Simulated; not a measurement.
## CuI, first-principles data

CuI:
```yaml
crystal:
  lattice:
    - [0.00000, 2.96934, 2.96934]
    - [2.96934, 0.00000, 2.96934]
    - [2.96934, 2.96934, 0.00000]
  atoms:
    - { symbol: Cu, position: [0.75000, 0.75000, 0.75000] }
    - { symbol: I, position: [0.00000, 0.00000, 0.00000] }
```

Space group F-43m (No. 216), zinc blende; conventional cell a = b = c = 5.9387 Å, α = β = γ = 90.00°.

Method: DFT-PBEsol with PAW potentials. Structure relaxed to zero pressure with the same functional. Other levels are named where they apply.

Cell and energy:

```
Item                                                          Result
-----------------------------------------------------  -------------
Volume per atom                                             26.18 Å³
Density                                                   6.04 g/cm³
Formation energy from the elements (no fitted shifts)  -0.11 eV/atom
```

Electronic structure:

```
Quantity                                                                                          Value
--------------------------------------------  ---------------------------------------------------------
Band gap                                                                               1.17 eV (direct)
Valence-band maximum                                                                               at Γ
Conduction-band minimum                                                                            at Γ
Electron effective mass                                                             0.14 mₑ (isotropic)
Hole effective mass, band 1 of 3 at the edge    0.64 along [100], 3.0 along [110], 1.3 along [111] (mₑ)
Hole effective mass, band 2 of 3 at the edge   0.64 along [100], 0.64 along [110], 1.3 along [111] (mₑ)
Hole effective mass, band 3 of 3 at the edge  0.20 along [100], 0.16 along [110], 0.15 along [111] (mₑ)
HSE06 gap on the PBEsol cell                                                                    2.76 eV
Gap with spin–orbit coupling                                                                    1.00 eV
```

Mechanics:

```
Item                                                                                          Value
-----------------------------------------------------------  --------------------------------------
Bulk modulus (Birch–Murnaghan fit)                                                         49.4 GPa
Pressure derivative B′                                                                          5.2
Elastic constants (relaxed ions, GPa)                            C11 = 62.5, C12 = 43.0, C44 = 24.1
Mechanical stability                                         stable (all eigenvalues of C positive)
Hill bulk and shear moduli                                                        49.5 and 16.8 GPa
Young's modulus                                                                            45.2 GPa
Poisson's ratio                                                                                0.35
Debye temperature from the elastic constants                                                  188 K
Piezoelectric stress constants (proper, relaxed ions, C/m²)                  e14 = e25 = e36 = 0.06
```

Dielectric response:

```
Property                                               Result
----------------------------------------  -------------------
Electronic dielectric constant ε∞ (DFPT)                 6.70
Born charges (a third of the trace)       Cu +1.00, I -1.00 e
Largest static χ(2) component                         11 pm/V
```

Measured values beside these (the calculation is for a static lattice, so differences also hold thermal and zero-point effects unless the basis says static lattice):

```tsv
quantity	measured	PBEsol	basis and source
gap (eV)	3.12	1.17 (1.00 with spin–orbit coupling); HSE06 2.76	temperature not stated; as given in arXiv:2211.14644
a (Å)	6.053	5.939	temperature not stated; as given in arXiv:2305.18931
B₀ (GPa)	36.6	49.4	temperature not stated; as given in Abhijith M. Gopakumar, M. K. Gupta, R. Mittal et al., Physical Chemistry Chemical Physics (2017), arXiv:1612.07068
ε∞	4.84	6.70	temperature not stated; square of the low-frequency refractive index; as given in Yuwei Li, Jifeng Sun, David J. Singh, Physical Review Materials (2018), arXiv:1803.04771
ΔH_f (eV/atom)	-0.35	-0.11	room temperature; 298 K; as given in Amanda Wang, Ryan Kingsbury, Matthew McDermott et al., Scientific Reports (2021), doi:10.1038/s41598-021-94550-5
```

The cell was relaxed with PBEsol under the symmetry of its start. No spin polarisation was allowed. Signs of piezoelectric constants follow the polarity of the cell as given. The references are the lowest solids computed at this level, not always the standard phases. Spin–orbit coupling is left out wherever it is not named.

Potentials: the earlier of the program's two PAW sets. The files were generated under PBE; for other functionals the program regenerates the frozen cores, and for LDA and PBEsol the local potential too.
